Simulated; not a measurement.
# CH₂Si (triplet): one geometry, many settings at distance Si1–H3 = 1.492 Å

What do other methods and options give for CH₂Si (triplet) at this geometry, and how long do they take?

The runs use an electronic-structure code, Gaussian basis; the settings change from run to run.

14 further runs of the same task are left out: 3 for a mislabelled method, 10 that didn't finish, 1 set aside as unsound or not needed.

**1. The system**

The geometry derives from a PBE0/def2-TZVP stationary point (not a proven minimum). One bond is set to the value named and the two fragments are kept rigid.

4 atoms, charge 0, spin multiplicity 3.

Atoms are counted from 1 here; the program's logs count them from 0.

Bond lengths: Si1–C2 1.820 Å, Si1–H3 1.492 Å, Si1–H4 1.492 Å. Angles: C2–Si1–H3 125.7°, C2–Si1–H4 125.7°, H3–Si1–H4 108.7°.

**2. NEVPT2(8,6)/6-31G***

The input, in.yaml:

```yaml
crystal:
  periodic: [false, false, false]
  atoms:
    - {symbol: Si, position_ang: [0.000000, 0.000000, 0.477506]}
    - {symbol: C, position_ang: [0.000000, 0.000000, -1.342750]}
    - {symbol: H, position_ang: [0.000000, 1.212489, 1.347482]}
    - {symbol: H, position_ang: [0.000000, -1.212489, 1.347482]}
basis:
  gaussian: {orbitals: "6-31G*"}
magnetization: {spin_polarized: false, initial_magnetization: 2}
correlation: {method: sc_nevpt2, electrons: valence, active_space: {window: {electrons: 8, orbitals: 6}, states: [{multiplicity: 3, weights: [0.5, 0.5, 1, 1]}, {multiplicity: 5, weights: [1]}], root: 1}}
scf: {lower_state_search: off}
output: {forces: true}
```

Run with:

```bash
$ dft run in.yaml --threads 1 --pin off --events-out ev --progress --plain --max-ram 2393MiB
```

What it wrote, cut to the lines that bear on the results:

```text
Functional definition: HF
  name "HF"
  cite "Fock, Z. Phys. 61, 126 (1930) doi:10.1007/BF01340294"
  parent pbe
[...]
678 factors; integrals over basis functions are off by at most 1.7e-7 eV
[...]
mean field -8918.17473541 eV, -327.7368765705 hartree, gradient 1.9e-6 eV, S^2 2.000000; 0 other end points of the search recorded, 0 dependent functions left out
reference -8918.17473541 eV, -327.7368765705 hartree; 12, 10 occupied and 26, 28 virtual orbitals, 678 factors
state -8919.06315021 eV, -327.7695252120 hartree
state -8918.34522196 eV, -327.7431418357 hartree
state -8916.59013448 eV, -327.6786435604 hartree
state -8916.36775155 eV, -327.6704711385 hartree
state -8919.06315021 eV, -327.7695252120 hartree; corrected -8922.70085864 eV, -327.9032085311 hartree
state -8918.34522196 eV, -327.7431418357 hartree; corrected -8922.28308557 eV, -327.8878556540 hartree
state -8916.59013448 eV, -327.6786435604 hartree; corrected -8920.18586573 eV, -327.8107842464 hartree
state -8916.36775155 eV, -327.6704711385 hartree; corrected -8920.38562910 eV, -327.8181254149 hartree
state -8917.59235325 eV, -327.7154744209 hartree
state -8917.59235325 eV, -327.7154744209 hartree; corrected -8920.92657181 eV, -327.8380046929 hartree
[...]
Total energy: -8922.28308557 eV, -327.8878556540 hartree
Atom 0 at     0.000000     0.000000     0.477506 Å, force    -0.000000     0.000000     0.097293 eV/Å
Atom 1 at     0.000000     0.000000    -1.342750 Å, force     0.000000    -0.000000     0.108531 eV/Å
Atom 2 at     0.000000     1.212489     1.347482 Å, force     0.000000    -0.076411    -0.102912 eV/Å
Atom 3 at     0.000000    -1.212489     1.347482 Å, force     0.000000     0.076411    -0.102912 eV/Å
Dipole moment:     0.000000    -0.000000     0.677045 e Å
Checks for a lower state left out: stability, starts, cluster_reference, orbital_swaps, neighbouring_geometries, increment
```

It took 2.9 s on 1 thread of Arm Neoverse N1, shared host.

From the report: 48 determinants; active occupations (of the averaged states) 2.00, 1.99, 1.36, 1.09, 0.99, 0.57.

**3. CCSD/cc-pVDZ**

The input, in.yaml:

```yaml
crystal:
  periodic: [false, false, false]
  atoms:
    - {symbol: Si, position_ang: [0.000000, 0.000000, 0.477506]}
    - {symbol: C, position_ang: [0.000000, 0.000000, -1.342750]}
    - {symbol: H, position_ang: [0.000000, 1.212489, 1.347482]}
    - {symbol: H, position_ang: [0.000000, -1.212489, 1.347482]}
basis:
  gaussian: {orbitals: cc-pVDZ}
magnetization: {spin_polarized: true, initial_magnetization: 2}
hamiltonian: {xc: {name: PBE0}, pseudopotentials: {relativity: scalar}}
correlation: {method: ccsd, electrons: valence}
```

The command is unchanged.

What it wrote, cut to the lines that bear on the results:

```text
Functional definition: PBE0
  name "PBE0"
  cite "Adamo & Barone, J. Chem. Phys. 110, 6158 (1999) doi:10.1063/1.478522"
  cite "Perdew, Burke & Ernzerhof, Phys. Rev. Lett. 77, 3865 (1996) doi:10.1103/PhysRevLett.77.3865"
  parent pbe
[...]
402 factors; integrals over basis functions are off by at most 1.3e-3 eV
[...]
mean field -8951.08829862 eV, -328.9464277087 hartree, gradient 5.1e-6 eV, S^2 2.005653; 3 other end points of the search recorded, 0 dependent functions left out
6 core orbitals not correlated: weight in the atoms' cores, before any rotation towards them, 1.000 or more for the frozen orbitals, at most 0.000 for the correlated occupied ones
reference -8933.78826104 eV, -328.3106630542 hartree; 6, 4 occupied and 30, 32 virtual orbitals, 402 factors
second order -4.98880315 eV of doubles, -0.19530256 eV of singles
cycle   1  -5.70874891 eV  change   -5.3e-1 eV  update   6.7e-2
[...]
cycle  11  -5.97620116 eV  change   -7.0e-6 eV  update   8.6e-6
Total energy: -8939.76446220 eV, -328.5302843960 hartree
Relativity: scalar
```

It took 5 s on 1 thread of Arm Neoverse N1, shared host.

From the report: ⟨S²⟩ of the determinant 2.006 (pure triplet: 2.00); correlation -5.9762 eV; T1 0.014; largest double amplitude 0.05. The orbitals are Kohn-Sham ones, so correlation energy and T1 don't compare with those on Hartree-Fock orbitals.

**4. CISD/def2-SVPD**

The input, in.yaml:

```yaml
crystal:
  periodic: [false, false, false]
  atoms:
    - {symbol: Si, position_ang: [0.000000, 0.000000, 0.477506]}
    - {symbol: C, position_ang: [0.000000, 0.000000, -1.342750]}
    - {symbol: H, position_ang: [0.000000, 1.212489, 1.347482]}
    - {symbol: H, position_ang: [0.000000, -1.212489, 1.347482]}
basis:
  gaussian: {orbitals: def2-SVPD}
magnetization: {spin_polarized: false, initial_magnetization: 2}
correlation: {active_space: {ras: {orbitals: [4, 2, 48], electrons: 10, max_holes: 2, max_particles: 2}, fixed_orbitals: true}}
```

Launched as before.

What it wrote:

```text
Functional definition: HF
  name "HF"
  cite "Fock, Z. Phys. 61, 126 (1930) doi:10.1007/BF01340294"
  parent pbe
  exchange = exact_x
  correlation = 0
590 factors; integrals over basis functions are off by at most 1.2e-3 eV
mean field evaluation 1: about -8914.3806 eV, gradient 1.3e1 eV
mean field evaluation 2: about -8914.3852 eV, gradient 1.3e1 eV
mean field evaluation 4: about -8915.4449 eV, gradient 2.8e0 eV
mean field evaluation 8: about -8915.4861 eV, gradient 2.5e-1 eV
mean field evaluation 16: about -8915.4886 eV, gradient 2.8e-6 eV
mean field evaluation 32: about -8912.0020 eV, gradient 3.3e-1 eV
mean field evaluation 64: about -8915.4869 eV, gradient 1.4e-1 eV
mean field evaluation 96: about -8915.3207 eV, gradient 3.8e0 eV
mean field evaluation 128: about -8913.4488 eV, gradient 1.7e0 eV
mean field -8915.48859816 eV, -327.6381628473 hartree, gradient 2.8e-6 eV, S^2 2.000000; 12 other end points of the search recorded, 0 dependent functions left out
reference -8915.48859816 eV, -327.6381628473 hartree; 12, 10 occupied and 48, 50 virtual orbitals, 590 factors
state -8921.06038584 eV, -327.8429222678 hartree
Total energy: -8921.06038584 eV, -327.8429222678 hartree
```

It took 12 s on 1 thread of Arm Neoverse N1, shared host.

From the report: 84,412 determinants.

**5. NEVPT2(6,5)/STO-3G**

The input, in.yaml:

```yaml
crystal:
  periodic: [false, false, false]
  atoms:
    - {symbol: Si, position_ang: [0.000000, 0.000000, 0.477506]}
    - {symbol: C, position_ang: [0.000000, 0.000000, -1.342750]}
    - {symbol: H, position_ang: [0.000000, 1.212489, 1.347482]}
    - {symbol: H, position_ang: [0.000000, -1.212489, 1.347482]}
basis:
  gaussian: {orbitals: STO-3G}
magnetization: {spin_polarized: false, initial_magnetization: 2}
correlation: {method: sc_nevpt2, electrons: outside_noble_gas, active_space: {window: {electrons: 6, orbitals: 5}, states: [{multiplicity: 3, weights: [1, 1]}, {multiplicity: 5, weights: [1]}], root: 1}}
scf: {lower_state_search: off}
output: {forces: true}
```

Same command.

What it wrote, cut to the lines that bear on the results:

```text
Functional definition: HF
  name "HF"
  cite "Fock, Z. Phys. 61, 126 (1930) doi:10.1007/BF01340294"
  parent pbe
[...]
267 factors; integrals over basis functions are off by at most 2.5e-8 eV
[...]
mean field -8814.12558259 eV, -323.9131407313 hartree, gradient 2.7e-6 eV, S^2 2.000000; 0 other end points of the search recorded, 0 dependent functions left out
reference -8814.12558259 eV, -323.9131407313 hartree; 12, 10 occupied and 4, 6 virtual orbitals, 267 factors
state -8815.42685240 eV, -323.9609615149 hartree
state -8814.51780356 eV, -323.9275545862 hartree
state -8815.42685240 eV, -323.9609615149 hartree; corrected -8816.75123477 eV, -324.0096316692 hartree
state -8814.51780356 eV, -323.9275545862 hartree; corrected -8815.92466659 eV, -323.9792558487 hartree
state -8813.98855325 eV, -323.9081049961 hartree
state -8813.98855325 eV, -323.9081049961 hartree; corrected -8815.03990676 eV, -323.9467415247 hartree
[...]
Total energy: -8815.92466659 eV, -323.9792558487 hartree
Atom 0 at     0.000000     0.000000     0.477506 Å, force    -0.000000     0.000000     2.591897 eV/Å
Atom 1 at     0.000000     0.000000    -1.342750 Å, force     0.000000    -0.000000    -1.034054 eV/Å
Atom 2 at     0.000000     1.212489     1.347482 Å, force     0.000000    -0.980834    -0.778921 eV/Å
Atom 3 at     0.000000    -1.212489     1.347482 Å, force     0.000000     0.980834    -0.778921 eV/Å
Dipole moment:    -0.000000     0.000000     0.376299 e Å
Checks for a lower state left out: stability, starts, cluster_reference, orbital_swaps, neighbouring_geometries, increment
```

It took 0.45 s on 1 thread of Arm Neoverse N1, shared host.

From the report: 24 determinants; active occupations (of the averaged states) 1.99, 1.32, 1.20, 1.00, 0.48.

**6. NEVPT4(SD)(6,7)/6-31G**

The input, in.yaml:

```yaml
crystal:
  periodic: [false, false, false]
  atoms:
    - {symbol: Si, position_ang: [0.000000, 0.000000, 0.477506]}
    - {symbol: C, position_ang: [0.000000, 0.000000, -1.342750]}
    - {symbol: H, position_ang: [0.000000, 1.212489, 1.347482]}
    - {symbol: H, position_ang: [0.000000, -1.212489, 1.347482]}
basis:
  gaussian: {orbitals: 6-31G}
magnetization: {spin_polarized: false, initial_magnetization: 2}
correlation: {method: fic_nevpt4_sd, electrons: valence, active_space: {window: {electrons: 6, orbitals: 7}}}
accuracy: high
```

The command is unchanged.

What it wrote, cut to the lines that bear on the results:

```text
Functional definition: HF
  name "HF"
  cite "Fock, Z. Phys. 61, 126 (1930) doi:10.1007/BF01340294"
  parent pbe
[...]
598 factors; integrals over basis functions are off by at most 3.2e-9 eV
[...]
mean field -8916.67628736 eV, -327.6818096201 hartree, gradient 3.1e-8 eV, S^2 2.000000; 8 other end points of the search recorded, 0 dependent functions left out
reference -8916.67628736 eV, -327.6818096201 hartree; 12, 10 occupied and 14, 16 virtual orbitals, 598 factors
state -8918.95773063 eV, -327.7656511139 hartree
state -8918.95773063 eV, -327.7656511139 hartree; corrected -8920.91046775 eV, -327.8374128795 hartree
state -8918.58599076 eV, -327.7519899258 hartree
state -8918.58599076 eV, -327.7519899258 hartree; corrected -8920.90059240 eV, -327.8370499671 hartree
state -8918.95773063 eV, -327.7656511139 hartree; corrected -8920.91046775 eV, -327.8374128795 hartree
Total energy: -8920.91046775 eV, -327.8374128795 hartree
```

Wall time 9.5 s (1 thread of Arm Neoverse N1, shared host).

From the report: 304 determinants; active occupations 1.97, 1.78, 1.00, 0.99, 0.22, 0.03, 0.01.

**7. CCSD/6-31G***

Changes to in.yaml since step 6:

```diff
@@ -8,5 +8,5 @@
 basis:
-  gaussian: {orbitals: 6-31G}
+  gaussian: {orbitals: "6-31G*"}
 magnetization: {spin_polarized: false, initial_magnetization: 2}
-correlation: {method: fic_nevpt4_sd, electrons: valence, active_space: {window: {electrons: 6, orbitals: 7}}}
-accuracy: high
+hamiltonian: {xc: {name: B3LYP}}
+correlation: {method: ccsd, electrons: valence}
```

Launched as before.

What it wrote, cut to the lines that bear on the results:

```text
Functional definition: B3LYP
  name "B3LYP"
  cite "Stephens, Devlin, Chabalowski & Frisch, J. Phys. Chem. 98, 11623 (1994) doi:10.1021/j100096a001"
  cite "Becke, Phys. Rev. A 38, 3098 (1988) doi:10.1103/PhysRevA.38.3098"
  cite "Lee, Yang & Parr, Phys. Rev. B 37, 785 (1988) doi:10.1103/PhysRevB.37.785"
  cite "Vosko, Wilk & Nusair, Can. J. Phys. 58, 1200 (1980) doi:10.1139/p80-159"
[...]
373 factors; integrals over basis functions are off by at most 9.1e-4 eV
[...]
mean field -8940.65326730 eV, -328.5629473808 hartree, gradient 1.6e-6 eV, S^2 2.000000; 3 other end points of the search recorded, 0 dependent functions left out
[...]
unrestricted determinant -8918.92134161 eV, -327.7643138422 hartree, S^2 2.6943
6 core orbitals not correlated: weight in the atoms' cores, before any rotation towards them, 1.000 or more for the frozen orbitals, at most 0.000 for the correlated occupied ones
reference -8917.77865019 eV, -327.7223207069 hartree; 6, 4 occupied and 26, 28 virtual orbitals, 373 factors
second order -4.55716857 eV of doubles, -0.28671417 eV of singles
cycle   1  -5.24542496 eV  change   -4.1e-1 eV  update   6.5e-2
[...]
cycle  11  -5.49601137 eV  change   -4.5e-6 eV  update   7.4e-6
Total energy: -8923.27466156 eV, -327.9242953994 hartree
```

Run time: 5.5 s. Hardware: 1 thread of Arm Neoverse N1, shared host.

From the report: correlation -5.4960 eV; T1 0.016; largest double amplitude 0.06. The orbitals are Kohn-Sham ones, so correlation energy and T1 don't compare with those on Hartree-Fock orbitals.

**8. CCSD(T) on UHF/cc-pVDZ**

Changes to in.yaml since step 7:

```diff
@@ -8,5 +8,5 @@
 basis:
-  gaussian: {orbitals: "6-31G*"}
-magnetization: {spin_polarized: false, initial_magnetization: 2}
-hamiltonian: {xc: {name: B3LYP}}
-correlation: {method: ccsd, electrons: valence}
+  gaussian: {orbitals: cc-pVDZ}
+magnetization: {spin_polarized: true, initial_magnetization: 2}
+correlation: {method: ccsd_t, electrons: valence}
+output: {forces: true}
```

Same command.

What it wrote, cut to the lines that bear on the results:

```text
Functional definition: HF
  name "HF"
  cite "Fock, Z. Phys. 61, 126 (1930) doi:10.1007/BF01340294"
  parent pbe
[...]
402 factors; integrals over basis functions are off by at most 1.3e-3 eV
[...]
mean field -8919.46034616 eV, -327.7841218941 hartree, gradient 1.6e-6 eV, S^2 2.681000; 17 other end points of the search recorded, 0 dependent functions left out
determinant -8919.46034616 eV, -327.7841218941 hartree, with singles and doubles -8924.69601506 eV, -327.9765291774 hartree
determinant -8918.96846799 eV, -327.7660457047 hartree, with singles and doubles -8924.66733660 eV, -327.9754752633 hartree
determinant -8918.96272905 eV, -327.7658348026 hartree, with singles and doubles -8924.67909174 eV, -327.9759072569 hartree
determinant -8918.74644979 eV, -327.7578866864 hartree, with singles and doubles -8924.65761986 eV, -327.9751181795 hartree
[...]
6 core orbitals not correlated: weight in the atoms' cores, before any rotation towards them, 1.000 or more for the frozen orbitals, at most 0.000 for the correlated occupied ones
reference -8919.46034616 eV, -327.7841218941 hartree; 6, 4 occupied and 30, 32 virtual orbitals, 402 factors
second order -4.04498997 eV of doubles, -0.00000000 eV of singles
cycle   1  -5.26300421 eV  change    1.9e-6 eV  update   2.3e-6
[...]
cycle   3  -5.26300528 eV  change   -7.3e-7 eV  update   7.1e-7
perturbative correction -0.20664839 eV, -0.0075941882 hartree
[...]
Total energy: -8924.92999983 eV, -327.9851279588 hartree
Atom 0 at     0.000000     0.000000     0.477506 Å, force    -0.000000    -0.000000    -1.357703 eV/Å
Atom 1 at     0.000000     0.000000    -1.342750 Å, force    -0.000000     0.000000     2.255675 eV/Å
Atom 2 at     0.000000     1.212489     1.347482 Å, force     0.000000     0.154631    -0.448986 eV/Å
Atom 3 at     0.000000    -1.212489     1.347482 Å, force     0.000000    -0.154631    -0.448986 eV/Å
Dipole moment:    -0.000000    -0.000000     0.261608 e Å
```

It took 17 s on 1 thread of Arm Neoverse N1, shared host.

From the report: ⟨S²⟩ of the determinant 2.681 (pure triplet: 2.00); correlation -5.4697 eV; T1 0.063; largest double amplitude 0.16. The determinant is far from a pure spin state, so its energy mixes those of several spin states (harmless only where they are near-degenerate, as at dissociation).

**9. CISD/aug-cc-pVDZ**

The input, in.yaml:

```yaml
crystal:
  periodic: [false, false, false]
  atoms:
    - {symbol: Si, position_ang: [0.000000, 0.000000, 0.477506]}
    - {symbol: C, position_ang: [0.000000, 0.000000, -1.342750]}
    - {symbol: H, position_ang: [0.000000, 1.212489, 1.347482]}
    - {symbol: H, position_ang: [0.000000, -1.212489, 1.347482]}
basis:
  gaussian: {orbitals: aug-cc-pVDZ}
magnetization: {spin_polarized: false, initial_magnetization: 2}
hamiltonian: {pseudopotentials: {relativity: none}}
correlation: {active_space: {ras: {orbitals: [4, 2, 56], electrons: 10, max_holes: 2, max_particles: 2}, fixed_orbitals: true}}
accuracy: high
```

The command is unchanged.

What it wrote:

```text
Functional definition: HF
  name "HF"
  cite "Fock, Z. Phys. 61, 126 (1930) doi:10.1007/BF01340294"
  parent pbe
  exchange = exact_x
  correlation = 0
1318 factors; integrals over basis functions are off by at most 3.9e-9 eV
mean field evaluation 1: about -8917.7736 eV, gradient 1.3e1 eV
mean field evaluation 2: about -8917.7870 eV, gradient 1.3e1 eV
mean field evaluation 4: about -8918.9624 eV, gradient 2.9e0 eV
mean field evaluation 8: about -8919.0084 eV, gradient 2.6e-1 eV
mean field evaluation 16: about -8919.0108 eV, gradient 1.3e-8 eV
mean field evaluation 32: about -8914.3805 eV, gradient 5.6e0 eV
mean field evaluation 64: about -8917.1718 eV, gradient 1.1e0 eV
mean field evaluation 96: about -8912.4393 eV, gradient 1.9e1 eV
mean field evaluation 128: about -8918.5042 eV, gradient 2.5e0 eV
mean field -8919.01078505 eV, -327.7676008280 hartree, gradient 1.4e-8 eV, S^2 2.000000; 12 other end points of the search recorded, 0 dependent functions left out
reference -8919.01078505 eV, -327.7676008280 hartree; 12, 10 occupied and 56, 58 virtual orbitals, 1318 factors
state -8924.62239868 eV, -327.9738238251 hartree
Total energy: -8924.62239868 eV, -327.9738238251 hartree
```

It took 21 s on 1 thread of Arm Neoverse N1, shared host.

From the report: 114,952 determinants.

**10. CCSD(T) on UHF/def2-mTZVP**

The input, in.yaml:

```yaml
crystal:
  periodic: [false, false, false]
  atoms:
    - {symbol: Si, position_ang: [0.000000, 0.000000, 0.477506]}
    - {symbol: C, position_ang: [0.000000, 0.000000, -1.342750]}
    - {symbol: H, position_ang: [0.000000, 1.212489, 1.347482]}
    - {symbol: H, position_ang: [0.000000, -1.212489, 1.347482]}
basis:
  gaussian: {orbitals: def2-mTZVP}
magnetization: {spin_polarized: true, initial_magnetization: 2}
correlation: {method: ccsd_t, electrons: outside_noble_gas}
output: {forces: true}
```

Launched as before.

What it wrote, cut to the lines that bear on the results:

```text
Functional definition: HF
  name "HF"
  cite "Fock, Z. Phys. 61, 126 (1930) doi:10.1007/BF01340294"
  parent pbe
[...]
428 factors; integrals over basis functions are off by at most 1.4e-3 eV
[...]
mean field -8919.64588709 eV, -327.7909403973 hartree, gradient 5.0e-6 eV, S^2 2.696751; 17 other end points of the search recorded, 0 dependent functions left out
determinant -8919.64588709 eV, -327.7909403973 hartree, with singles and doubles -8924.29774188 eV, -327.9618929078 hartree
determinant -8919.07317446 eV, -327.7698935963 hartree, with singles and doubles -8924.28154316 eV, -327.9612976159 hartree
determinant -8919.06248519 eV, -327.7695007732 hartree, with singles and doubles -8924.30197121 eV, -327.9620483327 hartree
determinant -8918.86184967 eV, -327.7621275536 hartree, with singles and doubles -8924.28463124 eV, -327.9614111006 hartree
[...]
6 core orbitals not correlated: weight in the atoms' cores, before any rotation towards them, 1.000 or more for the frozen orbitals, at most 0.000 for the correlated occupied ones
reference -8919.64588709 eV, -327.7909403973 hartree; 6, 4 occupied and 35, 37 virtual orbitals, 428 factors
second order -3.61646068 eV of doubles, -0.00000000 eV of singles
cycle   1  -4.72719554 eV  change    1.2e-6 eV  update   2.9e-6
[...]
cycle   5  -4.72718436 eV  change    2.5e-6 eV  update   8.4e-7
perturbative correction -0.21201325 eV, -0.0077913431 hartree
[...]
Total energy: -8924.58508470 eV, -327.9724525615 hartree
Atom 0 at     0.000000     0.000000     0.477506 Å, force    -0.000041     0.000000    -1.731907 eV/Å
Atom 1 at     0.000000     0.000000    -1.342750 Å, force     0.000013    -0.000000     2.730506 eV/Å
Atom 2 at     0.000000     1.212489     1.347482 Å, force     0.000014     0.105633    -0.499300 eV/Å
Atom 3 at     0.000000    -1.212489     1.347482 Å, force     0.000014    -0.105633    -0.499300 eV/Å
Dipole moment:    -0.000001    -0.000000     0.311236 e Å
```

It took 21 s on 1 thread of Arm Neoverse N1, shared host.

From the report: ⟨S²⟩ of the determinant 2.697 (pure triplet: 2.00); correlation -4.9392 eV; T1 0.063; largest double amplitude 0.14. The determinant is far from a pure spin state, so its energy mixes those of several spin states (harmless only where they are near-degenerate, as at dissociation).

**11. All runs side by side**

Where basis and cores are those of an earlier RCCSDT(Q)/cc-pVDZ run (-8925.0412 eV), and the state is the same kind, the miss against it is given.

```csv
level,correlated,functions,energy (eV),from RCCSDT(Q) (meV),time
"NEVPT2(8,6)/6-31G* (excited root 1 of an average)",valence,38,-8922.2831,,2.9 s
"CCSD/cc-pVDZ (on PBE0 orbitals, relativity set)",valence,42,-8939.7645,,5 s
CISD/def2-SVPD,outside noble gas,60,-8921.0604,,12 s
"NEVPT2(6,5)/STO-3G (excited root 1 of an average)",outside noble gas,16,-8815.9247,,0.45 s
"NEVPT4(SD)(6,7)/6-31G",valence,26,-8920.9105,,9.5 s
CCSD/6-31G* (on B3LYP orbitals),valence,38,-8923.2747,,5.5 s
CCSD(T) on UHF/cc-pVDZ,valence,42,-8924.9300,111.2,17 s
CISD/aug-cc-pVDZ,outside noble gas,68,-8924.6224,,21 s
CCSD(T) on UHF/def2-mTZVP,outside noble gas,47,-8924.5851,,21 s
```

**12. Summary of results**

| quantity | value |
| --- | --- |
| runs | 9 |
| quickest | NEVPT2(6,5)/STO-3G (excited root 1 of an average), 0.45 s |
| slowest | CCSD(T) on UHF/def2-mTZVP, 21 s |

In words: Total energies in different bases, with other cores or another treatment of relativity can't be set against each other. CCSD(T) on UHF/def2-mTZVP took 47 times as long as NEVPT2(6,5)/STO-3G (excited root 1 of an average); the jobs differ in more than the method.
